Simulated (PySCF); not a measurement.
CHO, charge -1, singlet, at the geometry of the source list (in this run its highest filled SCF level lies above zero, so its values depend strongly on the basis, on diffuse functions most of all); SVWN5/3-21G (PySCF).

The PySCF input:
```python
from pyscf import gto, scf, dft

mol = gto.Mole()
mol.atom = '''
    O     0.00000000    0.31146300    1.00926000
    C     0.00000000    0.31146300   -0.21085500
    H     0.00000000   -0.62292700   -0.79840500
'''
mol.basis = '3-21g'
mol.charge = -1
mol.verbose = 4
mol.build()

mf = dft.RKS(mol)
mf.xc = 'lda,vwn'
mf.kernel()
```

Output, abridged:

```
PySCF version 2.14.0

[INPUT] verbose = 4
[INPUT] num. atoms = 3
[INPUT] num. electrons = 16
[INPUT] charge = -1
[INPUT] spin (= nelec alpha-beta = 2S) = 0
[INPUT] symmetry False subgroup None
[INPUT] Mole.unit = angstrom
[INPUT] Symbol           X                Y                Z      unit          X                Y                Z       unit  Magmom
[INPUT]  1 O      0.000000000000   0.311463000000   1.009260000000 AA    0.000000000000   0.588579767935   1.907224988479 Bohr   0.0
[INPUT]  2 C      0.000000000000   0.311463000000  -0.210855000000 AA    0.000000000000   0.588579767935  -0.398458201995 Bohr   0.0
[INPUT]  3 H      0.000000000000  -0.622927000000  -0.798405000000 AA    0.000000000000  -1.177161425597  -1.508766786483 Bohr   0.0

nuclear repulsion = 25.7751230965647
number of shells = 12
number of NR pGTOs = 33
number of NR cGTOs = 20
basis = 3-21g
ecp = {}

******** <class 'pyscf.dft.rks.RKS'> ********
method = RKS
initial guess = minao
damping factor = 0
level_shift factor = 0
DIIS = <class 'pyscf.scf.diis.CDIIS'>
diis_start_cycle = 1
diis_space = 8
diis_damp = 0
SCF conv_tol = 1e-09
SCF conv_tol_grad = None
SCF max_cycles = 50
direct_scf = True
direct_scf_tol = 1e-13
XC library pyscf.dft.libxc version 7.1.2
    S. Lehtola, C. Steigemann, M. J. T. Oliveira, and M. A. L. Marques,  SoftwareX 7, 1–5 (2018)
XC functionals = lda,vwn
    P. A. M. Dirac,  Math. Proc. Cambridge Philos. Soc. 26, 376 (1930)
    F. Bloch,  Z. Phys. 57, 545 (1929)
    S. H. Vosko, L. Wilk, and M. Nusair,  Can. J. Phys. 58, 1200 (1980)
radial grids:
    Treutler-Ahlrichs [JCP 102, 346 (1995); DOI:10.1063/1.469408] (M4) radial grids

becke partition: Becke, JCP 88, 2547 (1988); DOI:10.1063/1.454033
pruning grids: <function nwchem_prune>
grids dens level: 3
symmetrized grids: False
atomic radii adjust function: <function treutler_atomic_radii_adjust>
small_rho_cutoff = 0
Set gradient conv threshold to 3.16228e-05
Initial guess from minao.
tot grids = 38008
init E= -112.389177282654
  HOMO = -0.177819404958021  LUMO = -0.106814228059576  gap/eV = 1.93215
cycle= 1 E= -112.124850311496  delta_E= 0.264  |g|= 0.788  |ddm|= 2.02
  HOMO = 0.327503629654085  LUMO = 0.418498570517257  gap/eV = 2.47610
cycle= 2 E= -111.12240945297  delta_E=    1  |g|=  2.2  |ddm|= 7.31
  HOMO = 0.270279526193522  LUMO = 0.303772270686211  gap/eV = 0.91138
cycle= 3 E= -112.231958944309  delta_E= -1.11  |g|= 0.268  |ddm|= 6.26
  HOMO = 0.224851778609063  LUMO = 0.259289885421798  gap/eV = 0.93711
cycle= 4 E= -112.247446005208  delta_E= -0.0155  |g|= 0.112  |ddm|= 0.358
  HOMO = 0.238664082825047  LUMO = 0.274861322482413  gap/eV = 0.98498
cycle= 5 E= -112.250530560908  delta_E= -0.00308  |g|= 0.0309  |ddm|= 0.401
  HOMO = 0.237758308644902  LUMO = 0.273093970284735  gap/eV = 0.96153
cycle= 6 E= -112.250881399963  delta_E= -0.000351  |g|= 0.00376  |ddm|= 0.127
  HOMO = 0.237532145310362  LUMO = 0.272798064387787  gap/eV = 0.95963
cycle= 7 E= -112.250884690909  delta_E= -3.29e-06  |g|= 0.000349  |ddm|= 0.00705
  HOMO = 0.237503400269202  LUMO = 0.272778609158685  gap/eV = 0.95989
cycle= 8 E= -112.2508847244  delta_E= -3.35e-08  |g|= 6.56e-05  |ddm|= 0.00113
  HOMO = 0.237501927378738  LUMO = 0.272776040032706  gap/eV = 0.95986
cycle= 9 E= -112.25088472536  delta_E= -9.61e-10  |g|= 1.95e-06  |ddm|= 0.000107
  HOMO = 0.237501448685598  LUMO = 0.272775480723933  gap/eV = 0.95986
Extra cycle  E= -112.250884725356  delta_E= 4.63e-12  |g|= 5.17e-06  |ddm|= 1.99e-05
converged SCF energy = -112.250884725356
```
